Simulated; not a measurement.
# AlPH (doublet): inputs that go wrong at distance Al1–H3 = 1.931 Å, part 2 of 2

Gaussian basis; the settings change from run to run. The steps go on from the part before.

## 4. Attempt 3

Input file in.yaml:

```yaml
crystal:
  periodic: [false, false, false]
  atoms:
    - {symbol: Al, position_ang: [0.000000, 0.000000, 0.134295]}
    - {symbol: P, position_ang: [0.000000, 0.000000, -3.917599]}
    - {symbol: H, position_ang: [0.000000, 0.000000, 3.783306]}
basis:
  gaussian: {orbitals: 6-31G}
magnetization: {spin_polarized: false, initial_magnetization: 1}
hamiltonian: {xc: {name: PBE}}
correlation: {method: ccsdt_q_b, electrons: outside_noble_gas}
```

The run is started by

```
$ dft run in.yaml --threads 1 --pin off --events-out ev --progress --plain --max-ram 2393MiB
```

Output:

```text
Functional definition: PBE
  name "PBE"
  cite "Perdew, Burke & Ernzerhof, Phys. Rev. Lett. 77, 3865 (1996) doi:10.1103/PhysRevLett.77.3865"
  parent pbe
  parameter kappa = 0.804
  parameter beta = 0.06672455060314922
  exchange = pbe_x(kappa = kappa, mu = beta*pi^2/3)
  correlation = pbe_c(beta = beta)
531 factors; integrals over basis functions are off by at most 7.1e-8 eV
mean field evaluation 1: about -15880.0603 eV, gradient 1.8e1 eV
mean field evaluation 2: about -15880.0581 eV, gradient 1.8e1 eV
mean field evaluation 4: about -15807.2040 eV, gradient 6.1e1 eV
mean field evaluation 8: about -15884.3957 eV, gradient 1.6e0 eV
mean field evaluation 16: about -15884.6181 eV, gradient 2.0e-5 eV
mean field evaluation 32: about -15877.7421 eV, gradient 2.1e1 eV
mean field evaluation 64: about -15882.5695 eV, gradient 7.3e0 eV
mean field evaluation 96: about -15879.3935 eV, gradient 1.9e1 eV
mean field evaluation 128: about -15883.6476 eV, gradient 1.4e-3 eV
mean field evaluation 160: about -15883.7445 eV, gradient 1.7e0 eV
mean field evaluation 192: about -15864.7491 eV, gradient 3.3e1 eV
mean field -15884.61814353 eV, -583.7489497937 hartree, gradient 2.6e-6 eV, S^2 0.750000; 7 other end points of the search recorded, 0 dependent functions left out
mean field evaluation 224: about -15859.4672 eV, gradient 8.3e0 eV
mean field evaluation 256: about -15865.3619 eV, gradient 1.4e-4 eV
unrestricted determinant -15865.36188317 eV, -583.0412952779 hartree, S^2 2.7460
10 core orbitals not correlated: weight in the atoms' cores, before any rotation towards them, 1.000 or more for the frozen orbitals, at most 0.000 for the correlated occupied ones
reference -15859.09820667 eV, -582.8111094121 hartree; 5, 4 occupied and 13, 14 virtual orbitals, 531 factors
second order -6.35654800 eV of doubles, -1.30172924 eV of singles
cycle   1  -3.85260198 eV  change    -1.1e0 eV  update   1.4e-1
cycle   2  -4.51392962 eV  change   -6.6e-1 eV  update   1.1e-1
cycle   3  -4.95606243 eV  change   -4.4e-1 eV  update   9.0e-2
cycle   4  -5.27521516 eV  change   -3.2e-1 eV  update   8.0e-2
cycle   5  -5.51819453 eV  change   -2.4e-1 eV  update   7.3e-2
cycle   6  -5.71098642 eV  change   -1.9e-1 eV  update   6.8e-2
cycle   7  -5.86910778 eV  change   -1.6e-1 eV  update   6.4e-2
cycle   8  -6.00234229 eV  change   -1.3e-1 eV  update   6.1e-2
cycle   9  -6.11712662 eV  change   -1.1e-1 eV  update   5.8e-2
cycle  10  -6.21785303 eV  change   -1.0e-1 eV  update   5.6e-2
cycle  11  -6.30761500 eV  change   -9.0e-2 eV  update   5.5e-2
cycle  12  -6.38865166 eV  change   -8.1e-2 eV  update   5.3e-2
cycle  13  -6.46262124 eV  change   -7.4e-2 eV  update   5.2e-2
cycle  14  -6.53077437 eV  change   -6.8e-2 eV  update   5.1e-2
cycle  15  -6.96745004 eV  change   -4.4e-1 eV  update   5.0e-2
cycle  16  -6.31525793 eV  change    6.5e-1 eV  update   4.3e-2
cycle  17  -6.47149757 eV  change   -1.6e-1 eV  update   5.9e-2
cycle  18  -6.57632618 eV  change   -1.0e-1 eV  update   5.2e-2
cycle  19  -6.38552443 eV  change    1.9e-1 eV  update   5.0e-2
cycle  20  -6.64442363 eV  change   -2.6e-1 eV  update   7.7e-2
cycle  21  -6.81100518 eV  change   -1.7e-1 eV  update   5.5e-2
cycle  22  -6.68650807 eV  change    1.2e-1 eV  update   4.6e-2
cycle  23  -6.91490946 eV  change   -2.3e-1 eV  update   6.3e-2
cycle  24  -7.15104255 eV  change   -2.4e-1 eV  update   4.4e-2
cycle  25  -7.30286666 eV  change   -1.5e-1 eV  update   3.3e-2
cycle  26  -7.44058589 eV  change   -1.4e-1 eV  update   2.9e-2
cycle  27  -7.53530460 eV  change   -9.5e-2 eV  update   2.5e-2
cycle  28  -7.60661430 eV  change   -7.1e-2 eV  update   1.9e-2
cycle  29  -7.56288819 eV  change    4.4e-2 eV  update   1.4e-2
cycle  30  -7.60209871 eV  change   -3.9e-2 eV  update   1.3e-2
cycle  31  -7.46258854 eV  change    1.4e-1 eV  update   1.1e-2
cycle  32  -7.48924027 eV  change   -2.7e-2 eV  update   1.6e-2
cycle  33  -7.56337299 eV  change   -7.4e-2 eV  update   1.4e-2
cycle  34  -7.54689444 eV  change    1.6e-2 eV  update   9.5e-3
cycle  35  -7.56731369 eV  change   -2.0e-2 eV  update   9.7e-3
cycle  36  -7.57706688 eV  change   -9.8e-3 eV  update   8.8e-3
cycle  37  -7.57245098 eV  change    4.6e-3 eV  update   8.6e-3
cycle  38  -7.57020246 eV  change    2.2e-3 eV  update   8.7e-3
cycle  39  -7.57813458 eV  change   -7.9e-3 eV  update   8.8e-3
cycle  40  -7.58021901 eV  change   -2.1e-3 eV  update   8.5e-3
cycle  41  -7.58305032 eV  change   -2.8e-3 eV  update   8.3e-3
cycle  42  -7.60685623 eV  change   -2.4e-2 eV  update   8.3e-3
cycle  43  -7.61648749 eV  change   -9.6e-3 eV  update   7.5e-3
cycle  44  -7.61122100 eV  change    5.3e-3 eV  update   7.6e-3
cycle  45  -7.60827168 eV  change    2.9e-3 eV  update   7.5e-3
cycle  46  -7.61465001 eV  change   -6.4e-3 eV  update   7.5e-3
cycle  47  -7.61252802 eV  change    2.1e-3 eV  update   7.5e-3
cycle  48  -7.61240532 eV  change    1.2e-4 eV  update   7.4e-3
cycle  49  -7.61549399 eV  change   -3.1e-3 eV  update   7.4e-3
cycle  50  -7.61949292 eV  change   -4.0e-3 eV  update   7.3e-3
cycle  51  -7.62386000 eV  change   -4.4e-3 eV  update   7.2e-3
cycle  52  -7.62394001 eV  change   -8.0e-5 eV  update   7.2e-3
cycle  53  -7.62061322 eV  change    3.3e-3 eV  update   7.1e-3
cycle  54  -7.62143488 eV  change   -8.2e-4 eV  update   7.2e-3
cycle  55  -7.62216178 eV  change   -7.3e-4 eV  update   7.2e-3
cycle  56  -7.62339534 eV  change   -1.2e-3 eV  update   7.2e-3
cycle  57  -7.63114151 eV  change   -7.7e-3 eV  update   7.1e-3
cycle  58  -7.64318563 eV  change   -1.2e-2 eV  update   6.9e-3
cycle  59  -7.65372845 eV  change   -1.1e-2 eV  update   6.7e-3
cycle  60  -7.65937939 eV  change   -5.7e-3 eV  update   6.5e-3
cycle  61  -7.65878451 eV  change    5.9e-4 eV  update   6.2e-3
cycle  62  -7.65899708 eV  change   -2.1e-4 eV  update   6.1e-3
cycle  63  -7.65376104 eV  change    5.2e-3 eV  update   6.1e-3
cycle  64  -7.64881458 eV  change    4.9e-3 eV  update   6.3e-3
cycle  65  -7.68054195 eV  change   -3.2e-2 eV  update   7.0e-3
cycle  66  -7.69136582 eV  change   -1.1e-2 eV  update   5.5e-3
cycle  67  -7.75009634 eV  change   -5.9e-2 eV  update   5.2e-3
cycle  68  -7.70877192 eV  change    4.1e-2 eV  update   6.4e-3
cycle  69  -7.74875844 eV  change   -4.0e-2 eV  update   4.5e-3
cycle  70  -7.74340715 eV  change    5.4e-3 eV  update   5.0e-3
cycle  71  -7.75886605 eV  change   -1.5e-2 eV  update   4.5e-3
cycle  72  -7.73140631 eV  change    2.7e-2 eV  update   5.0e-3
cycle  73  -7.74078847 eV  change   -9.4e-3 eV  update   3.8e-3
cycle  74  -7.75910345 eV  change   -1.8e-2 eV  update   4.2e-3
cycle  75  -7.76463924 eV  change   -5.5e-3 eV  update   5.1e-3
cycle  76  -7.74156626 eV  change    2.3e-2 eV  update   5.7e-3
cycle  77  -7.72859733 eV  change    1.3e-2 eV  update   4.3e-3
cycle  78  -7.71393856 eV  change    1.5e-2 eV  update   3.8e-3
cycle  79  -7.71382143 eV  change    1.2e-4 eV  update   3.5e-3
cycle  80  -7.71247256 eV  change    1.3e-3 eV  update   3.5e-3
cycle  81  -7.71193249 eV  change    5.4e-4 eV  update   3.5e-3
cycle  82  -7.71132959 eV  change    6.0e-4 eV  update   3.4e-3
cycle  83  -7.71199324 eV  change   -6.6e-4 eV  update   3.4e-3
cycle  84  -7.71138365 eV  change    6.1e-4 eV  update   3.4e-3
cycle  85  -7.71167173 eV  change   -2.9e-4 eV  update   3.4e-3
cycle  86  -7.71147862 eV  change    1.9e-4 eV  update   3.3e-3
cycle  87  -7.71071752 eV  change    7.6e-4 eV  update   3.3e-3
cycle  88  -7.71605818 eV  change   -5.3e-3 eV  update   3.3e-3
cycle  89  -7.72649256 eV  change   -1.0e-2 eV  update   3.3e-3
cycle  90  -7.74293278 eV  change   -1.6e-2 eV  update   3.2e-3
cycle  91  -7.74658496 eV  change   -3.7e-3 eV  update   3.1e-3
cycle  92  -7.77417202 eV  change   -2.8e-2 eV  update   3.0e-3
cycle  93  -7.78301527 eV  change   -8.8e-3 eV  update   3.1e-3
cycle  94  -7.78776788 eV  change   -4.8e-3 eV  update   3.2e-3
cycle  95  -7.79028622 eV  change   -2.5e-3 eV  update   3.3e-3
cycle  96  -7.79092064 eV  change   -6.3e-4 eV  update   3.3e-3
cycle  97  -7.79509734 eV  change   -4.2e-3 eV  update   3.3e-3
cycle  98  -7.78878055 eV  change    6.3e-3 eV  update   3.4e-3
cycle  99  -7.79593246 eV  change   -7.2e-3 eV  update   3.2e-3
cycle 100  -7.79025786 eV  change    5.7e-3 eV  update   3.5e-3
cycle 101  -7.77629796 eV  change    1.4e-2 eV  update   3.2e-3
cycle 102  -7.77491147 eV  change    1.4e-3 eV  update   2.8e-3
cycle 103  -7.77234121 eV  change    2.6e-3 eV  update   2.8e-3
cycle 104  -7.77240393 eV  change   -6.3e-5 eV  update   2.8e-3
cycle 105  -7.77429349 eV  change   -1.9e-3 eV  update   2.8e-3
cycle 106  -7.76898086 eV  change    5.3e-3 eV  update   2.8e-3
cycle 107  -7.77963001 eV  change   -1.1e-2 eV  update   2.8e-3
cycle 108  -7.78418168 eV  change   -4.6e-3 eV  update   2.8e-3
cycle 109  -7.79550245 eV  change   -1.1e-2 eV  update   2.9e-3
cycle 110  -7.79239062 eV  change    3.1e-3 eV  update   3.0e-3
cycle 111  -7.79019426 eV  change    2.2e-3 eV  update   3.0e-3
cycle 112  -7.78745351 eV  change    2.7e-3 eV  update   3.0e-3
cycle 113  -7.78783065 eV  change   -3.8e-4 eV  update   2.9e-3
cycle 114  -7.78862173 eV  change   -7.9e-4 eV  update   3.0e-3
cycle 115  -7.79155597 eV  change   -2.9e-3 eV  update   3.0e-3
cycle 116  -7.80279263 eV  change   -1.1e-2 eV  update   2.9e-3
cycle 117  -7.79305347 eV  change    9.7e-3 eV  update   3.0e-3
cycle 118  -7.79323467 eV  change   -1.8e-4 eV  update   2.8e-3
cycle 119  -7.80125490 eV  change   -8.0e-3 eV  update   2.8e-3
cycle 120  -7.79313112 eV  change    8.1e-3 eV  update   2.9e-3
cycle 121  -7.79441988 eV  change   -1.3e-3 eV  update   2.8e-3
cycle 122  -7.79377927 eV  change    6.4e-4 eV  update   2.8e-3
cycle 123  -7.79150370 eV  change    2.3e-3 eV  update   2.8e-3
cycle 124  -7.79180675 eV  change   -3.0e-4 eV  update   2.8e-3
cycle 125  -7.78975169 eV  change    2.1e-3 eV  update   2.8e-3
cycle 126  -7.77681923 eV  change    1.3e-2 eV  update   2.8e-3
cycle 127  -7.80348155 eV  change   -2.7e-2 eV  update   2.9e-3
cycle 128  -7.79546453 eV  change    8.0e-3 eV  update   3.0e-3
cycle 129  -7.79873556 eV  change   -3.3e-3 eV  update   2.9e-3
cycle 130  -7.79190708 eV  change    6.8e-3 eV  update   3.0e-3
cycle 131  -7.79039198 eV  change    1.5e-3 eV  update   2.8e-3
cycle 132  -7.79156006 eV  change   -1.2e-3 eV  update   2.8e-3
cycle 133  -7.78763828 eV  change    3.9e-3 eV  update   2.8e-3
cycle 134  -7.79125341 eV  change   -3.6e-3 eV  update   2.8e-3
cycle 135  -7.78183905 eV  change    9.4e-3 eV  update   2.8e-3
cycle 136  -7.77279252 eV  change    9.0e-3 eV  update   3.0e-3
cycle 137  -7.78713434 eV  change   -1.4e-2 eV  update   3.1e-3
cycle 138  -7.79151554 eV  change   -4.4e-3 eV  update   2.9e-3
cycle 139  -7.79847332 eV  change   -7.0e-3 eV  update   2.9e-3
cycle 140  -7.79551950 eV  change    3.0e-3 eV  update   3.0e-3
cycle 141  -7.80314287 eV  change   -7.6e-3 eV  update   3.0e-3
cycle 142  -7.79928854 eV  change    3.9e-3 eV  update   3.2e-3
cycle 143  -7.79881448 eV  change    4.7e-4 eV  update   3.3e-3
cycle 144  -7.80499927 eV  change   -6.2e-3 eV  update   3.1e-3
cycle 145  -7.80336332 eV  change    1.6e-3 eV  update   3.2e-3
cycle 146  -7.77234530 eV  change    3.1e-2 eV  update   3.2e-3
cycle 147  -7.80607819 eV  change   -3.4e-2 eV  update   3.0e-3
cycle 148  -7.79040659 eV  change    1.6e-2 eV  update   3.0e-3
cycle 149  -7.78765030 eV  change    2.8e-3 eV  update   3.1e-3
cycle 150  -7.78850884 eV  change   -8.6e-4 eV  update   2.9e-3
cycle 151  -7.78754176 eV  change    9.7e-4 eV  update   2.9e-3
cycle 152  -7.78452446 eV  change    3.0e-3 eV  update   3.0e-3
cycle 153  -7.79730067 eV  change   -1.3e-2 eV  update   3.0e-3
cycle 154  -7.78341124 eV  change    1.4e-2 eV  update   2.9e-3
cycle 155  -7.79154505 eV  change   -8.1e-3 eV  update   3.1e-3
cycle 156  -7.80858833 eV  change   -1.7e-2 eV  update   2.9e-3
cycle 157  -7.77572941 eV  change    3.3e-2 eV  update   3.1e-3
cycle 158  -7.78511804 eV  change   -9.4e-3 eV  update   3.2e-3
cycle 159  -7.78315200 eV  change    2.0e-3 eV  update   3.0e-3
cycle 160  -7.78777132 eV  change   -4.6e-3 eV  update   2.9e-3
cycle 161  -7.79928762 eV  change   -1.2e-2 eV  update   3.0e-3
cycle 162  -7.79477449 eV  change    4.5e-3 eV  update   3.0e-3
cycle 163  -7.79129741 eV  change    3.5e-3 eV  update   3.0e-3
cycle 164  -7.80412369 eV  change   -1.3e-2 eV  update   3.0e-3
cycle 165  -7.78437419 eV  change    2.0e-2 eV  update   3.0e-3
cycle 166  -7.77795729 eV  change    6.4e-3 eV  update   3.2e-3
cycle 167  -7.78598093 eV  change   -8.0e-3 eV  update   3.1e-3
cycle 168  -7.78583594 eV  change    1.4e-4 eV  update   3.0e-3
cycle 169  -7.80591769 eV  change   -2.0e-2 eV  update   3.1e-3
cycle 170  -7.78842857 eV  change    1.7e-2 eV  update   3.4e-3
cycle 171  -7.81594258 eV  change   -2.8e-2 eV  update   3.9e-3
cycle 172  -7.78937885 eV  change    2.7e-2 eV  update   3.7e-3
cycle 173  -7.78824348 eV  change    1.1e-3 eV  update   3.6e-3
cycle 174  -7.79615107 eV  change   -7.9e-3 eV  update   3.1e-3
cycle 175  -7.77336931 eV  change    2.3e-2 eV  update   2.9e-3
cycle 176  -7.78687860 eV  change   -1.4e-2 eV  update   3.3e-3
cycle 177  -7.81675993 eV  change   -3.0e-2 eV  update   3.1e-3
cycle 178  -7.81728520 eV  change   -5.3e-4 eV  update   3.5e-3
cycle 179  -7.82186437 eV  change   -4.6e-3 eV  update   3.5e-3
cycle 180  -7.81791433 eV  change    4.0e-3 eV  update   3.6e-3
cycle 181  -7.83707882 eV  change   -1.9e-2 eV  update   3.5e-3
cycle 182  -7.82087345 eV  change    1.6e-2 eV  update   4.3e-3
cycle 183  -7.81168292 eV  change    9.2e-3 eV  update   3.8e-3
cycle 184  -7.81706587 eV  change   -5.4e-3 eV  update   3.8e-3
cycle 185  -7.79484820 eV  change    2.2e-2 eV  update   3.7e-3
cycle 186  -7.77492237 eV  change    2.0e-2 eV  update   3.7e-3
cycle 187  -7.79568419 eV  change   -2.1e-2 eV  update   4.9e-3
cycle 188  -7.85118744 eV  change   -5.6e-2 eV  update   4.0e-3
cycle 189  -7.85929350 eV  change   -8.1e-3 eV  update   5.9e-3
cycle 190  -7.86356393 eV  change   -4.3e-3 eV  update   5.8e-3
cycle 191  -7.82479217 eV  change    3.9e-2 eV  update   6.4e-3
cycle 192  -7.82422369 eV  change    5.7e-4 eV  update   5.1e-3
cycle 193  -7.83909154 eV  change   -1.5e-2 eV  update   5.0e-3
cycle 194  -7.85994895 eV  change   -2.1e-2 eV  update   5.3e-3
cycle 195  -7.90466062 eV  change   -4.5e-2 eV  update   7.1e-3
cycle 196  -7.85764687 eV  change    4.7e-2 eV  update   9.5e-3
cycle 197  -7.84854145 eV  change    9.1e-3 eV  update   6.1e-3
cycle 198  -7.88529214 eV  change   -3.7e-2 eV  update   5.4e-3
cycle 199  -7.83669809 eV  change    4.9e-2 eV  update   7.4e-3
cycle 200  -7.85919769 eV  change   -2.2e-2 eV  update   5.1e-3
cycle 201  -7.85853447 eV  change    6.6e-4 eV  update   6.0e-3
cycle 202  -7.84590232 eV  change    1.3e-2 eV  update   6.2e-3
cycle 203  -7.81754854 eV  change    2.8e-2 eV  update   5.9e-3
cycle 204  -7.84489668 eV  change   -2.7e-2 eV  update   5.8e-3
cycle 205  -7.80530199 eV  change    4.0e-2 eV  update   6.3e-3
cycle 206  -7.83497994 eV  change   -3.0e-2 eV  update   4.9e-3
cycle 207  -7.84621494 eV  change   -1.1e-2 eV  update   5.5e-3
cycle 208  -7.85183727 eV  change   -5.6e-3 eV  update   6.4e-3
cycle 209  -7.80702642 eV  change    4.5e-2 eV  update   4.8e-3
cycle 210  -7.80178438 eV  change    5.2e-3 eV  update   3.9e-3
cycle 211  -7.87162565 eV  change   -7.0e-2 eV  update   5.1e-3
cycle 212  -7.85281162 eV  change    1.9e-2 eV  update   6.9e-3
cycle 213  -7.82938004 eV  change    2.3e-2 eV  update   6.6e-3
cycle 214  -7.81285679 eV  change    1.7e-2 eV  update   6.8e-3
cycle 215  -7.82580309 eV  change   -1.3e-2 eV  update   6.5e-3
cycle 216  -7.79810301 eV  change    2.8e-2 eV  update   6.1e-3
cycle 217  -7.84125818 eV  change   -4.3e-2 eV  update   7.5e-3
cycle 218  -7.83973603 eV  change    1.5e-3 eV  update   6.9e-3
cycle 219  -7.82431549 eV  change    1.5e-2 eV  update   6.3e-3
cycle 220  -7.80817798 eV  change    1.6e-2 eV  update   7.3e-3
cycle 221  -7.81424021 eV  change   -6.1e-3 eV  update   8.9e-3
cycle 222  -7.81696395 eV  change   -2.7e-3 eV  update   5.4e-3
cycle 223  -7.81776429 eV  change   -8.0e-4 eV  update   5.1e-3
cycle 224  -7.80961174 eV  change    8.2e-3 eV  update   5.4e-3
cycle 225  -7.80332748 eV  change    6.3e-3 eV  update   4.8e-3
cycle 226  -7.80453703 eV  change   -1.2e-3 eV  update   3.4e-3
cycle 227  -7.80782361 eV  change   -3.3e-3 eV  update   3.3e-3
cycle 228  -7.81147194 eV  change   -3.6e-3 eV  update   3.4e-3
cycle 229  -7.82440386 eV  change   -1.3e-2 eV  update   3.0e-3
cycle 230  -7.79874058 eV  change    2.6e-2 eV  update   3.4e-3
cycle 231  -7.81054062 eV  change   -1.2e-2 eV  update   1.3e-2
cycle 232  -7.89395947 eV  change   -8.3e-2 eV  update   5.3e-3
cycle 233  -8.12321597 eV  change   -2.3e-1 eV  update   8.9e-3
cycle 234  -7.85065032 eV  change    2.7e-1 eV  update   3.1e-2
cycle 235  -7.83032694 eV  change    2.0e-2 eV  update   5.7e-3
cycle 236  -7.85755160 eV  change   -2.7e-2 eV  update   5.3e-3
cycle 237  -7.84248454 eV  change    1.5e-2 eV  update   7.4e-3
cycle 238  -7.85873258 eV  change   -1.6e-2 eV  update   6.5e-3
cycle 239  -7.88771792 eV  change   -2.9e-2 eV  update   7.2e-3
cycle 240  -7.83674329 eV  change    5.1e-2 eV  update   8.1e-3
cycle 241  -7.81286957 eV  change    2.4e-2 eV  update   3.9e-2
cycle 242  -7.82154023 eV  change   -8.7e-3 eV  update   1.1e-2
cycle 243  -7.85870048 eV  change   -3.7e-2 eV  update   9.2e-3
cycle 244  -7.82707044 eV  change    3.2e-2 eV  update   8.4e-3
cycle 245  -7.81357849 eV  change    1.3e-2 eV  update   7.9e-3
cycle 246  -7.82529264 eV  change   -1.2e-2 eV  update   8.9e-3
cycle 247  -7.83602592 eV  change   -1.1e-2 eV  update   1.0e-2
cycle 248  -7.83489556 eV  change    1.1e-3 eV  update   1.2e-2
cycle 249  -7.84089345 eV  change   -6.0e-3 eV  update   1.2e-2
cycle 250  -7.82537217 eV  change    1.6e-2 eV  update   1.1e-2
cycle 251  -7.79156124 eV  change    3.4e-2 eV  update   5.6e-3
cycle 252  -7.77164709 eV  change    2.0e-2 eV  update   6.2e-3
cycle 253  -7.79181645 eV  change   -2.0e-2 eV  update   4.1e-3
cycle 254  -7.78825917 eV  change    3.6e-3 eV  update   2.9e-3
cycle 255  -7.81174679 eV  change   -2.3e-2 eV  update   2.9e-3
cycle 256  -7.77975517 eV  change    3.2e-2 eV  update   3.2e-3
cycle 257  -7.82238371 eV  change   -4.3e-2 eV  update   8.7e-3
cycle 258  -7.79931872 eV  change    2.3e-2 eV  update   5.4e-3
cycle 259  -7.85173552 eV  change   -5.2e-2 eV  update   5.5e-3
cycle 260  -7.86580248 eV  change   -1.4e-2 eV  update   6.8e-3
cycle 261  -7.92079927 eV  change   -5.5e-2 eV  update   8.7e-3
cycle 262  -7.97012749 eV  change   -4.9e-2 eV  update   1.2e-2
cycle 263  -7.93306062 eV  change    3.7e-2 eV  update   1.7e-2
cycle 264  -7.99594477 eV  change   -6.3e-2 eV  update   1.4e-2
cycle 265  -8.05445255 eV  change   -5.9e-2 eV  update   1.9e-2
cycle 266  -7.84696228 eV  change    2.1e-1 eV  update   2.5e-2
cycle 267  -7.85057918 eV  change   -3.6e-3 eV  update   5.5e-3
cycle 268  -7.80158104 eV  change    4.9e-2 eV  update   6.8e-3
cycle 269  -7.77470670 eV  change    2.7e-2 eV  update   4.0e-3
cycle 270  -7.77079106 eV  change    3.9e-3 eV  update   4.6e-3
cycle 271  -7.91617629 eV  change   -1.5e-1 eV  update   5.7e-3
cycle 272  -7.82826721 eV  change    8.8e-2 eV  update   1.2e-2
cycle 273  -7.78697476 eV  change    4.1e-2 eV  update   6.2e-3
cycle 274  -7.90054341 eV  change   -1.1e-1 eV  update   5.1e-3
cycle 275  -7.83113547 eV  change    6.9e-2 eV  update   1.1e-2
cycle 276  -8.02760289 eV  change   -2.0e-1 eV  update   6.8e-3
cycle 277  -8.01081316 eV  change    1.7e-2 eV  update   2.2e-2
cycle 278  -7.84435657 eV  change    1.7e-1 eV  update   2.0e-2
cycle 279  -7.86550627 eV  change   -2.1e-2 eV  update   7.2e-3
cycle 280  -7.82909765 eV  change    3.6e-2 eV  update   3.5e-2
cycle 281  -7.83152584 eV  change   -2.4e-3 eV  update   8.8e-3
cycle 282  -7.93273863 eV  change   -1.0e-1 eV  update   1.1e-2
cycle 283  -7.93271420 eV  change    2.4e-5 eV  update   1.8e-2
cycle 284  -8.02395732 eV  change   -9.1e-2 eV  update   1.8e-2
cycle 285  -8.04679369 eV  change   -2.3e-2 eV  update   2.7e-2
cycle 286  -7.95751453 eV  change    8.9e-2 eV  update   2.9e-2
cycle 287  -7.95246217 eV  change    5.1e-3 eV  update   2.0e-2
cycle 288  -8.04625553 eV  change   -9.4e-2 eV  update   2.0e-2
cycle 289  -7.76564746 eV  change    2.8e-1 eV  update   2.7e-2
cycle 290  -7.76084421 eV  change    4.8e-3 eV  update   6.3e-3
cycle 291  -7.75417264 eV  change    6.7e-3 eV  update   8.8e-3
cycle 292  -7.75824688 eV  change   -4.1e-3 eV  update   4.5e-3
cycle 293  -7.80392732 eV  change   -4.6e-2 eV  update   5.0e-3
cycle 294  -7.79059776 eV  change    1.3e-2 eV  update   3.8e-3
cycle 295  -7.79831448 eV  change   -7.7e-3 eV  update   3.7e-3
cycle 296  -7.91105822 eV  change   -1.1e-1 eV  update   3.2e-3
cycle 297  -7.67763329 eV  change    2.3e-1 eV  update   7.1e-2
cycle 298  -7.63175528 eV  change    4.6e-2 eV  update   4.2e-2
cycle 299  -7.58803989 eV  change    4.4e-2 eV  update   2.6e-2
Error: not converged in 300 cycles: update norm 1.641e-2, energy change -3.253e-3 eV, smallest ratio of the change in the update to the step in singles and doubles: 1.9e-1
```

It took 17 s on 1 thread of Arm Neoverse V2, shared host.

What is wrong: The run did not converge. The coordinates are scaled by the bohr-ångström factor. The shortest distance is 3.65 Å, against 1.93 Å in the geometry of step 1. Fix: restore the coordinates in ångström.

## 5. How the runs ended

The summary covers parts 1 to 2.

```csv
attempt,level,ended,cause,time
1,CCSD(T) on ROHF/cc-pVDZ,refused,the input holds a key that the program doesn't read here,0.03 s
2,"NEVPT2(3,3)/6-31G*",stopped by an error,the symmetry label isn't in the molecule's group,0.45 s
3,CCSDT(Q)/B/6-31G,not converged,the coordinates are scaled by the bohr-ångström factor,17 s
```

1 refused, 1 stopped by an error, 1 not converged.
